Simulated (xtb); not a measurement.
# GFN2-xTB run of CH2S (methanethial)

We compute a structure relaxation of CH2S (methanethial). 

Program for the calculation: xtb 6.7.1 later snapshot.

1 further run of the same task is left out (set aside as unsound or not needed).

**Experimental background.**

NIST CCCBDB quotes, for the gas: dipole moment 1.65 D.

The runs below are set against these values where they give the same quantity.

## 1. Starting point

CH2S: 4 atoms, total charge 0, spin state singlet. As SMILES, `C=S`. The coordinates come from a PBE0-D4/def2-TZVP relaxation. The run starts from this shape.

Bond lengths: C1–S2 1.599 Å, C1–H3 1.090 Å, C1–H4 1.090 Å. Angles: S2–C1–H3 122.2°, S2–C1–H4 122.2°, H3–C1–H4 115.6°.

## 2. A structure relaxation at GFN2-xTB

.CHRG

```
0
```

.UHF

```
0
```

input.xyz

```xyz
4
start
C     -0.09610    -0.03354    -0.04019
S      1.30839     0.45654     0.54711
H     -0.97206    -0.17729     0.59308
H     -0.24022    -0.24571    -1.10000
```

Command:

```bash
$ xtb input.xyz --gfn 2 --opt vtight > input.out
```

The program printed:

```text
* xtb version 6.7.1
   ID    Z sym.   atoms
    1    6 C      1
    2   16 S      2
    3    1 H      3, 4

           -------------------------------------------------
          |                Calculation Setup                |
           -------------------------------------------------

          program call               : xtb input.xyz --gfn 2 --opt vtight
          coordinate file            : input.xyz
          omp threads                :                     1

           -------------------------------------------------
          |                 G F N 2 - x T B                 |
           -------------------------------------------------

      * Hamiltonian:
        H0-scaling (s, p, d)           1.850000    2.230000    2.230000
        zeta-weighting                 0.500000
      * Dispersion:
        s8                             2.700000
        a1                             0.520000
        a2                             5.000000
        s9                             5.000000
      * Repulsion:
        kExp                           1.500000    1.000000
        rExp                           1.000000
      * Coulomb:
        alpha                          2.000000
        third order                    shell-resolved
        anisotropic                    true
        a3                             3.000000
        a5                             4.000000
        cn-shift                       1.200000
        cn-exp                         4.000000
        max-rad                        5.000000

          ...................................................
          :                      SETUP                      :
          :.................................................:
          :  # basis functions                  16          :
          :  # atomic orbitals                  15          :
          :  # shells                            7          :
          :  # electrons                        12          :
          :  max. iterations                   250          :
          :  Hamiltonian                  GFN2-xTB          :
          :  restarted?                      false          :
          :  GBSA solvation                  false          :
          :  PC potential                    false          :
          :  electronic temp.          300.0000000     K    :
          :  accuracy                    1.0000000          :
          :  -> integral cutoff          0.2500000E+02      :
          :  -> integral neglect         0.1000000E-07      :
          :  -> SCF convergence          0.1000000E-05 Eh   :
          :  -> wf. convergence          0.1000000E-03 e    :
          :  Broyden damping             0.4000000          :
          :  net charge                          0          :
          :  unpaired electrons                  0          :
          ...................................................

 iter      E             dE          RMSdq      gap      omega  full diag
   1     -6.3879981 -0.638800E+01  0.739E+00    2.24       0.0  T
   2     -6.3928121 -0.481398E-02  0.549E+00    1.28       1.0  T
   3     -6.4060590 -0.132470E-01  0.327E+00    1.66       1.0  T
[... 6 lines of this table left out ...]
  10     -6.4157713 -0.584621E-09  0.157E-04    1.27     318.3  T

   *** convergence criteria satisfied after 10 iterations ***

         #    Occupation            Energy/Eh            Energy/eV
      -------------------------------------------------------------
         1        2.0000           -0.7250845             -19.7306
         2        2.0000           -0.6090903             -16.5742
         3        2.0000           -0.5262822             -14.3209
[... 7 lines of this table left out ...]
        11                          0.0062376               0.1697
       ...                                ...                  ...
        15                          0.6958765              18.9358
      -------------------------------------------------------------
                  HL-Gap            0.0464953 Eh            1.2652 eV
             Fermi-level           -0.3482204 Eh           -9.4756 eV

 SCC (total)                   0 d,  0 h,  0 min,  0.003 sec
 SCC setup                      ...        0 min,  0.000 sec (  4.043%)
 Dispersion                     ...        0 min,  0.000 sec (  0.998%)
 classical contributions        ...        0 min,  0.000 sec (  0.259%)
 integral evaluation            ...        0 min,  0.000 sec ( 11.140%)
 iterations                     ...        0 min,  0.002 sec ( 64.410%)
 molecular gradient             ...        0 min,  0.000 sec ( 14.286%)
 printout                       ...        0 min,  0.000 sec (  4.309%)

[... 3 lines left out ...]
         :: total energy              -6.349736773060 Eh    ::
[... 32 lines left out ...]
          :   energy convergence         0.1000000E-06 Eh   :
          :   grad. convergence          0.2000000E-03 Eh/α :
[... 25 lines left out ...]
 * total energy  :    -6.3497368 Eh     change       -0.1451550E-10 Eh
[... 18 lines left out ...]
 * total energy  :    -6.3498240 Eh     change       -0.8727209E-04 Eh
[... 17 lines left out ...]
 * total energy  :    -6.3498469 Eh     change       -0.2286860E-04 Eh
[... 17 lines left out ...]
 * total energy  :    -6.3497629 Eh     change        0.8405505E-04 Eh
[... 17 lines left out ...]
 * total energy  :    -6.3498397 Eh     change       -0.7688363E-04 Eh
[... 17 lines left out ...]
 * total energy  :    -6.3498467 Eh     change       -0.6966844E-05 Eh
[... 16 lines left out ...]
 * total energy  :    -6.3498492 Eh     change       -0.2517684E-05 Eh
[... 14 lines left out ...]
 * total energy  :    -6.3498492 Eh     change       -0.1718631E-08 Eh
[... 4 lines left out ...]
   *** GEOMETRY OPTIMIZATION CONVERGED AFTER 8 ITERATIONS ***
[... 2 lines left out ...]
 total energy gain   :        -0.0001125 Eh       -0.0706 kcal/mol
[... 15 lines left out ...]
 final structure:
[... 22 lines left out ...]
          |                Final Singlepoint                |
[... 18 lines left out ...]
          :  -> SCF convergence          0.1000000E-05 Eh   :
          :  -> wf. convergence          0.1000000E-03 e    :
[... 5 lines left out ...]
 iter      E             dE          RMSdq      gap      omega  full diag
   1     -6.4167464 -0.641675E+01  0.858E-05    1.24       0.0  T
   2     -6.4167464  0.651035E-12  0.475E-05    1.24    1051.6  T
   3     -6.4167464 -0.280842E-11  0.393E-05    1.24    1271.6  T

   *** convergence criteria satisfied after 3 iterations ***

         #    Occupation            Energy/Eh            Energy/eV
      -------------------------------------------------------------
         1        2.0000           -0.7246935             -19.7199
         2        2.0000           -0.6098531             -16.5949
         3        2.0000           -0.5273724             -14.3505
[... 7 lines of this table left out ...]
        11                          0.0090793               0.2471
       ...                                ...                  ...
        15                          0.6770255              18.4228
      -------------------------------------------------------------
                  HL-Gap            0.0455528 Eh            1.2396 eV
             Fermi-level           -0.3485857 Eh           -9.4855 eV

 SCC (total)                   0 d,  0 h,  0 min,  0.001 sec
 SCC setup                      ...        0 min,  0.000 sec (  4.639%)
 Dispersion                     ...        0 min,  0.000 sec (  1.110%)
 classical contributions        ...        0 min,  0.000 sec (  0.491%)
 integral evaluation            ...        0 min,  0.000 sec ( 24.301%)
 iterations                     ...        0 min,  0.000 sec ( 28.397%)
 molecular gradient             ...        0 min,  0.000 sec ( 34.986%)
 printout                       ...        0 min,  0.000 sec (  4.934%)

         :::::::::::::::::::::::::::::::::::::::::::::::::::::
         ::                     SUMMARY                     ::
         :::::::::::::::::::::::::::::::::::::::::::::::::::::
         :: total energy              -6.349849228672 Eh    ::
         :: gradient norm              0.000025226235 Eh/a0 ::
         :: HOMO-LUMO gap              1.239555968758 eV    ::
         ::.................................................::
         :: SCC energy                -6.416746382026 Eh    ::
         :: -> isotropic ES            0.002359306449 Eh    ::
         :: -> anisotropic ES         -0.000129902920 Eh    ::
         :: -> anisotropic XC          0.007804679372 Eh    ::
         :: -> dispersion             -0.001162711874 Eh    ::
         :: repulsion energy           0.066897153354 Eh    ::
         :: add. restraining           0.000000000000 Eh    ::
         :: total charge              -0.000000000000 e     ::
         :::::::::::::::::::::::::::::::::::::::::::::::::::::

           -------------------------------------------------
          |                Property Printout                |
           -------------------------------------------------

    * Orbital Energies and Occupations

         #    Occupation            Energy/Eh            Energy/eV
      -------------------------------------------------------------
         1        2.0000           -0.7246935             -19.7199
         2        2.0000           -0.6098531             -16.5949
         3        2.0000           -0.5273724             -14.3505
[... 11 lines of this table left out ...]
        15                          0.6770255              18.4228
      -------------------------------------------------------------
                  HL-Gap            0.0455528 Eh            1.2396 eV
             Fermi-level           -0.3485857 Eh           -9.4855 eV

     #   Z          covCN         q      C6AA      α(0)
     1   6          2.827     0.013    27.713     8.626
     2  16          0.977    -0.143   145.136    20.376
     3   1          0.926     0.065     2.139     2.287
     4   1          0.926     0.065     2.139     2.287

 Mol. C6AA /au·bohr⁶  :        409.012068
 Mol. C8AA /au·bohr⁸  :      15064.165059
 Mol. α(0) /au        :         33.577068

Wiberg/Mayer (AO) data.
largest (>0.10) Wiberg bond orders for each atom

 ---------------------------------------------------------------------------
     #   Z sym  total        # sym  WBO       # sym  WBO       # sym  WBO
 ---------------------------------------------------------------------------
     1   6      3.957 --     2      2.005     3      0.976     4      0.976
     2  16      2.040 --     1      2.005
     3   1      0.996 --     1      0.976
     4   1      0.996 --     1      0.976
 ---------------------------------------------------------------------------

Topologies differ in total number of bonds
Writing topology from bond orders to xtbtopo.mol

molecular dipole:
                 x           y           z       tot (Debye)
 q only:       -0.505      -0.176      -0.211
   full:       -0.762      -0.266      -0.319       2.206
molecular quadrupole (traceless):
                xx          xy          yy          xz          yz          zz
 q only:       -0.705      -0.378       0.131      -0.658      -0.134       0.574
  q+dip:       -1.432      -0.700      -0.043      -1.506      -0.215       1.476
   full:       -1.556      -0.994       1.023      -1.052      -0.432       0.533

           -------------------------------------------------
          |                Geometry Summary                 |
           -------------------------------------------------

      molecular mass/u    :       46.0914048
   center of mass at/Å    :        0.8554030       0.2984774       0.3576893
  moments of inertia/u·Å² :        0.1713637E+01   0.2831684E+02   0.3003047E+02
rotational constants/cm⁻¹ :        0.9837343E+01   0.5953219E+00   0.5613509E+00

 * 3 selected distances

     #   Z          #   Z                                           value/Å
     1   6          2  16                                         1.6052832 (max)
     1   6          3   1                                         1.0822609
     1   6          4   1                                         1.0822609 (min)

 * 2 distinct bonds (by element types)

   Z      Z             #   av. dist./Å        max./Å        min./Å
   1 H    6 C           2     1.0822609     1.0822609     1.0822609
   6 C   16 S           1     1.6052832     1.6052832     1.6052832

optimized geometry written to: xtbopt.xyz

           -------------------------------------------------
          | TOTAL ENERGY               -6.349849228672 Eh   |
          | GRADIENT NORM               0.000025226235 Eh/α |
          | HOMO-LUMO GAP               1.239555968758 eV   |
           -------------------------------------------------

------------------------------------------------------------------------
------------------------------------------------------------------------
 total:
 * wall-time:     0 d,  0 h,  0 min,  0.025 sec
 *  cpu-time:     0 d,  0 h,  0 min,  0.025 sec
 * ratio c/w:     1.000 speedup
 SCF:
 * wall-time:     0 d,  0 h,  0 min,  0.003 sec
 *  cpu-time:     0 d,  0 h,  0 min,  0.003 sec
 * ratio c/w:     0.999 speedup
 ANC optimizer:
 * wall-time:     0 d,  0 h,  0 min,  0.012 sec
 *  cpu-time:     0 d,  0 h,  0 min,  0.012 sec
 * ratio c/w:     0.999 speedup
```

Standard error:

```text
normal termination of xtb
```

It also wrote xtbopt.xyz:

```text
4
 energy: -6.349849228672 gnorm: 0.000025226235 xtb: 6.7.1
C           -0.10357623788860       -0.03612654683931       -0.04331252997673
S            1.30619634462381        0.45576853374804        0.54619072845051
H           -0.96687576560518       -0.17564408138320        0.59429016571887
H           -0.23573434113003       -0.24399790552552       -1.09716836419264
```

Run time: 0.043 s. Hardware: 1 thread of Arm Neoverse N1, shared host.

The path in brief:

```tsv
step	energy from the first frame kept (eV)
0	0.0000
1	-0.0024
2	-0.0030
3	-0.0007
4	-0.0028
5	-0.0030
6	-0.0031
7	-0.0031
```

After the run. Bond lengths: C1–S2 1.605 Å, C1–H3 1.082 Å, C1–H4 1.082 Å. Angles: S2–C1–H3 121.6°, S2–C1–H4 121.6°, H3–C1–H4 116.8°.

## 3. Outcome

Level: GFN2-xTB.

| quantity | value |
| --- | --- |
| total energy at the end | -6.34985 Eh |
| dipole moment | 2.21 D |
| HOMO energy | -10.11 eV |
| LUMO energy | -8.87 eV |
| HOMO–LUMO gap | 1.24 eV |
| dispersion energy | -3.05 kJ/mol |
| mean polarisability (D4 model) | 33.6 bohr³ |

In words: At the final geometry: Bond lengths: C1–S2 1.605 Å, C1–H3 1.082 Å, C1–H4 1.082 Å. Angles: S2–C1–H3 121.6°, S2–C1–H4 121.6°, H3–C1–H4 116.8°. The optimisation took 8 steps and changed the energy by -0.003 eV. Mulliken charges run from -0.14 on S2 to +0.07 on H3. Experiment gives 1.65 D for the dipole moment (NIST CCCBDB), so the computed value is 0.56 D (34 %) too high.
